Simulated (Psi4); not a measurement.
# CH6Si (methylsilane): wB97M-V/def2-TZVP

What is the energy change on altering one bond length of CH6Si (methylsilane) at wB97M-V/def2-TZVP? 

The results are computed with Psi4 1.11.

**Experimental background.**

From NIST CCCBDB, for the gas: dipole moment 0.74 D.

The results are compared with them further down.

**1. The molecule**

CH6Si: 8 atoms, total charge 0, spin state singlet. As SMILES, `C[SiH3]`. Geometry: relaxed at PBE0-D4/def2-TZVP.

Bond lengths: C1–Si2 1.871 Å, C1–H3 1.092 Å, C1–H4 1.092 Å, C1–H5 1.092 Å, Si2–H6 1.488 Å, Si2–H7 1.488 Å, Si2–H8 1.488 Å. Some angles: C1–Si2–H6 110.7°, C1–Si2–H7 110.7°, C1–Si2–H8 110.7°, Si2–C1–H3 110.8°, Si2–C1–H4 110.8°, Si2–C1–H5 110.8°, H6–Si2–H7 108.2°, H6–Si2–H8 108.2°, H7–Si2–H8 108.2°, H3–C1–H4 108.1°.

**2. A single-point energy at wB97M-V/def2-TZVP**

ch6si.inp

```
memory 2.2 GB

molecule {
  0 1
  C     -0.181500     0.239740    -0.940300
  Si     0.162420    -0.214550     0.841500
  H     -1.240470     0.112510    -1.175580
  H      0.395470    -0.391420    -1.619800
  H      0.086600     1.280720    -1.133860
  H     -0.624960     0.646220     1.765390
  H      1.605560    -0.040010     1.159870
  H     -0.203110    -1.633210     1.102780
  symmetry c1
  no_reorient
  no_com
}

set globals {
  basis def2-TZVP
  puream true
  e_convergence 1e-09
  d_convergence 1e-08
  scf_type pk
  dft_radial_points 99
  dft_spherical_points 590
}

result, w = energy('wb97m-v', return_wfn=True)
```

On the command line:

```sh
$ psi4 ch6si.inp ch6si.out -n 1
```

ch6si.out:

```text
[...]
  Running in c1 symmetry.
[...]
  Nuclear repulsion =   62.848655984179004
[...]
  Multiplicity = 1
[...]
  Nalpha       = 13
  Nbeta        = 13
[...]
    Number of basis functions: 104
[...]
   @RKS iter   1:  -331.02144320638115   -4.34433e-01   5.36793e-03 ADIIS/DIIS
[...]
   @RKS iter  10:  -331.16485048215577   -1.32445e-11   4.95308e-09 DIIS
[...]
    Orbital Energies [Eh]
    ---------------------
    Doubly Occupied:
       1A    -66.393737     2A    -10.328241     3A     -5.430138
       4A     -3.743717     5A     -3.743717     6A     -3.743152
       7A     -0.823128     8A     -0.631573     9A     -0.516343
      10A     -0.516342    11A     -0.427307    12A     -0.427307
      13A     -0.422625
[...]
  @RKS Final Energy:  -331.16485048215577
   => Energetics <=
    Nuclear Repulsion Energy =             62.8486559841790040
    One-Electron Energy =                -580.6660946616156025
    Two-Electron Energy =                 207.5545293077959741
    DFT Exchange-Correlation Energy =     -21.0080872239806524
    Empirical Dispersion Energy =           0.0000000000000000
    VV10 Nonlocal Energy =                  0.1061461114654624
    Total Energy =                       -331.1648504821557708
[...]
 Multipole Moments:
 ------------------------------------------------------------------------------------
     Multipole            Electronic (a.u.)      Nuclear  (a.u.)        Total (a.u.)
 ------------------------------------------------------------------------------------
 L = 1.  Multiply by 2.5417464519 to convert [e a0] to [Debye]
 Dipole X            :         -2.3341364            2.2751736           -0.0589628
 Dipole Y            :          3.0833927           -3.0055149            0.0778778
 Dipole Z            :        -12.0935626           11.7881116           -0.3054510
 Magnitude           :                                                    0.3206897
[...]
```

Wall time 2.5 min (1 thread of AMD EPYC 7R43 (Zen 3), shared host); peak memory 1.2 GiB.

**3. The distorted shape, same level**

job.json

```json
{
 "schema_name": "qcschema_input",
 "schema_version": 1,
 "molecule": {
  "schema_name": "qcschema_molecule",
  "schema_version": 2,
  "symbols": ["C", "Si", "H", "H", "H", "H", "H", "H"],
  "geometry": [-0.86290375, 1.13981288, -4.47053265, 0.30692932, -0.40544074, 1.59020453, -2.86406702, 0.89938302, -4.91514741, 0.22741153, -0.05290666, -5.75460155, -0.35626818, 3.10697998, -4.83630804, -1.18100324, 1.22117882, 3.3361036, 3.03406868, -0.07560794, 2.19183664, -0.38382227, -3.0863196, 2.08395218],
  "molecular_charge": 0,
  "molecular_multiplicity": 1,
  "fix_symmetry": "c1",
  "fix_com": true,
  "fix_orientation": true
 },
 "driver": "energy",
 "model": {
  "method": "wb97m-v",
  "basis": "def2-TZVP"
 },
 "keywords": {
  "reference": "rks",
  "puream": true,
  "e_convergence": 1e-09,
  "d_convergence": 1e-08,
  "scf_type": "pk",
  "dft_radial_points": 99,
  "dft_spherical_points": 590
 }
}
```

On the command line:

```sh
$ psi4 --qcschema job.json -n 1 --memory 2200MB
```

stdout:

```text
[...]
  Running in c1 symmetry.
[...]
  Nuclear repulsion =   47.463556483744910
[...]
  Multiplicity = 1
[...]
  Nalpha       = 13
  Nbeta        = 13
[...]
    Number of basis functions: 104
[...]
   @RKS iter   1:  -330.73876252231554   -7.39808e-01   6.38259e-03 ADIIS/DIIS
[...]
   @RKS iter  11:  -331.00624275247566   -2.10321e-12   3.36929e-09 DIIS
[...]
    Orbital Energies [Eh]
    ---------------------
    Doubly Occupied:
       1A    -66.445563     2A    -10.358772     3A     -5.476787
       4A     -3.792215     5A     -3.789208     6A     -3.789208
       7A     -0.783637     8A     -0.654019     9A     -0.490617
      10A     -0.490615    11A     -0.457556    12A     -0.457555
      13A     -0.301744
[...]
  @RKS Final Energy:  -331.00624275247566
   => Energetics <=
    Nuclear Repulsion Energy =             47.4635564837449095
    One-Electron Energy =                -549.3814630165995823
    Two-Electron Energy =                 191.6689008280978328
    DFT Exchange-Correlation Energy =     -20.8651154153261693
    Empirical Dispersion Energy =           0.0000000000000000
    VV10 Nonlocal Energy =                  0.1078783676073334
    Total Energy =                       -331.0062427524756572
[...]
 Multipole Moments:
 ------------------------------------------------------------------------------------
     Multipole            Electronic (a.u.)      Nuclear  (a.u.)        Total (a.u.)
 ------------------------------------------------------------------------------------
 L = 1.  Multiply by 2.5417464519 to convert [e a0] to [Debye]
 Dipole X            :          2.4448082           -2.4040925            0.0407157
 Dipole Y            :         -3.2291962            3.1754145           -0.0537817
 Dipole Z            :         12.6654277          -12.4544971            0.2109307
 Magnitude           :                                                    0.2214543
[...]
```

The result, in JSON:

```text
{
 "driver": "energy",
 "model": {
  "method": "wb97m-v",
  "basis": "def2-TZVP"
 },
 "success": true,
 "return_result": -331.00624275247566,
 "properties": {
  "calcinfo_nbasis": 104,
  "calcinfo_nmo": 104,
  "calcinfo_nalpha": 13,
  "calcinfo_nbeta": 13,
  "calcinfo_natom": 8,
  "nuclear_repulsion_energy": 47.46355648374491,
  "return_energy": -331.00624275247566,
  "scf_one_electron_energy": -549.3814630165996,
  "scf_two_electron_energy": 191.66890082809783,
  "scf_vv10_energy": 0.10787836760733338,
  "scf_xc_energy": -20.86511541532617,
  "scf_dipole_moment": [0.04071570628333587, -0.053781679203090516, 0.21093068311754415],
  "scf_total_energy": -331.00624275247566,
  "scf_iterations": 11
 }
}
```

Run time: 2.5 min. Hardware: 1 thread of AMD EPYC 7R43 (Zen 3), shared host; peak memory 1.2 GiB.

**4. Results**

Level: wB97M-V/def2-TZVP.

| quantity | value |
| --- | --- |
| first shape: total energy | -331.16485 Eh |
| first shape: dipole moment | 0.82 D |
| first shape: HOMO energy | -11.50 eV |
| first shape: LUMO energy | 2.14 eV |
| first shape: HOMO–LUMO gap | 13.64 eV |
| distorted shape: total energy | -331.00624 Eh |
| distorted shape: dipole moment | 0.56 D |
| distorted shape: HOMO energy | -8.21 eV |
| distorted shape: LUMO energy | -1.32 eV |
| distorted shape: HOMO–LUMO gap | 6.89 eV |
| energy change with the C1–Si2 bond stretched from 1.871 to 3.367 Å | 4.316 eV |

With the C1–Si2 bond stretched from 1.871 to 3.367 Å the energy rises by 4.32 eV (100 kcal/mol). The first shape isn't relaxed at this level, so the change isn't measured from a minimum. A restricted reference can't describe the breaking bond well at this length. Experiment gives 0.74 D for the dipole moment (NIST CCCBDB), so the computed value is 0.08 D (10 %) too high.
